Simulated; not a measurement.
# BH2− (singlet): trial inputs and their diagnosis at scale of all distances = 2.447

2 inputs are run for BH2− (singlet) as typed; the log has to tell whether the result can be used and what must change.

The runs use an electronic-structure code, Gaussian basis; the settings change from run to run.

14 further runs of the same task are left out: 9 that didn't finish, 5 set aside as unsound or not needed.

## 1. The geometry

The geometry derives from a PBE0/def2-TZVPD stationary point (not a proven minimum). All distances are scaled together.

3 atoms, charge -1, spin multiplicity 1.

Atoms are counted from 1 here; the program's logs count them from 0.

No contacts short enough for the rule that draws bonds.

## 2. Try 1

Input file in.yaml:

```yaml
crystal:
  periodic: [false, false, false]
  atoms:
    - {symbol: B, position_ang: [0.000000, -0.301882, 0.000000]}
    - {symbol: H, position_ang: [0.000000, 1.618969, -2.371329]}
    - {symbol: H, position_ang: [0.000000, 1.618969, 2.371329]}
basis:
  gaussian: {orbitals: "6-31++G**"}
total_charge: -1
correlation: {method: sc_nevpt2, electrons: all, active_space: {window: {electrons: 40, orbitals: 30}}}
```

Run with:

```sh
$ dft run in.yaml --threads 1 --pin off --events-out ev --progress --plain --max-ram 2393MiB
```

The log of the run:

```text
Functional definition: HF
  name "HF"
  cite "Fock, Z. Phys. 61, 126 (1930) doi:10.1007/BF01340294"
  parent pbe
  exchange = exact_x
  correlation = 0
273 factors; integrals over basis functions are off by at most 7.6e-4 eV
mean field evaluation 1: about -691.2441 eV, gradient 1.4e1 eV
mean field evaluation 2: about -691.2449 eV, gradient 1.4e1 eV
mean field evaluation 4: about -693.3767 eV, gradient 9.0e-1 eV
mean field evaluation 8: about -693.3842 eV, gradient 1.0e-3 eV
mean field evaluation 16: about -692.9470 eV, gradient 4.4e0 eV
mean field -693.38423929 eV, -25.4814008011 hartree, gradient 5.1e-6 eV, S^2 0.000000; 1 other end points of the search recorded, 0 dependent functions left out; unrestricted orbitals would lower it
reference -693.38423929 eV, -25.4814008011 hartree; 4, 4 occupied and 27, 27 virtual orbitals, 273 factors
Error: 40 electrons in 30 orbitals form no window around the highest filled level of the reference
```

Wall time 0.12 s (1 thread of Arm Neoverse V1, shared host).

Diagnosis: The run stopped with an error. The active window can't be built from these electrons and orbitals. Fix: choose counts that fit the spin, the electrons and the basis.

## 3. Try 2

Input file in.yaml:

```yaml
crystal:
  periodic: [false, false, false]
  atoms:
    - {symbol: B, position_ang: [0.000000, -0.301882, 0.000000]}
    - {symbol: H, position_ang: [0.000000, 1.618969, -2.371329]}
    - {symbol: H, position_ang: [0.000000, 1.618969, 2.371329]}
basis:
  gaussian: {orbitals: "6-31G*"}
total_charge: -1
magnetization: {spin_polarized: false, initial_magnetization: 1}
correlation: {active_space: {window: {electrons: 2, orbitals: 8}}}
```

Same command.

The log of the run:

```text
Error: a molecule whose nuclei and cores have a total charge of 7 cannot have a net charge of -1 together with 1 unpaired electrons
```

Run time: 0.03 s. Hardware: 1 thread of Arm Neoverse V1, shared host.

What is wrong: The run was refused. The number of unpaired electrons doesn't fit the electron count. To mend it, make charge and initial_magnetization agree.

## 4. Summary

| try | level | ended | cause | time |
| --- | --- | --- | --- | --- |
| 1 | NEVPT2(40,30)/6-31++G** | stopped by an error | the active window can't be built from these electrons and orbitals | 0.12 s |
| 2 | CASSCF(2,8)/6-31G* | refused | the number of unpaired electrons doesn't fit the electron count | 0.03 s |

1 stopped by an error, 1 refused.
